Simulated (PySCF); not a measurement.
Rock-salt LiH: Hartree–Fock at its full settings (GTH-HF pseudopotentials, correlation-consistent bases up to quadruple zeta and k meshes up to 4×4×4, combined additively) and at cheaper ones, in a cell of 2 atoms. The cheaper runs change the treatment of the core too: GTH-PADE pseudopotentials with the GTH bases, all electrons with STO-3G.

```json
[
 {"level and setting": "Hartree–Fock (PySCF)", "lattice parameter a (Å)": "4.101", "bulk modulus (GPa)": "33.1"},
 {"level and setting": "Hartree–Fock/GTH-DZVP (2×2×2 k mesh) (PySCF)", "lattice parameter a (Å)": "4.215", "bulk modulus (GPa)": "30.0"},
 {"level and setting": "Hartree–Fock/GTH-SZV (2×2×2 k mesh) (PySCF)", "lattice parameter a (Å)": "3.999", "bulk modulus (GPa)": "48.9"},
 {"level and setting": "Hartree–Fock/STO-3G (2×2×2 k mesh) (PySCF)", "lattice parameter a (Å)": "4.035", "bulk modulus (GPa)": "43.1"}
]
```

Largest shifts from the full settings: lattice constant a +2.78 % (Hartree–Fock/GTH-DZVP (2×2×2 k mesh)), against a difference of +3.07 % of the full result from the reference 3.979 Å (measured, static lattice: zero-point anharmonic expansion removed; as tabulated in Mejia-Rodriguez and Trickey (2018), arXiv:1807.09216); bulk modulus +48 % (Hartree–Fock/GTH-SZV (2×2×2 k mesh)), against a difference of -17.5 % of the full result from the reference 40.1 GPa (measured, 0 K value with the zero-point phonon effect removed; as tabulated in Mejia-Rodriguez and Trickey (2018), arXiv:1807.09216).

Run with cheap settings on purpose, which may leave them unconverged: Hartree–Fock/GTH-DZVP (2×2×2 k mesh), Hartree–Fock/GTH-SZV (2×2×2 k mesh), Hartree–Fock/STO-3G (2×2×2 k mesh).
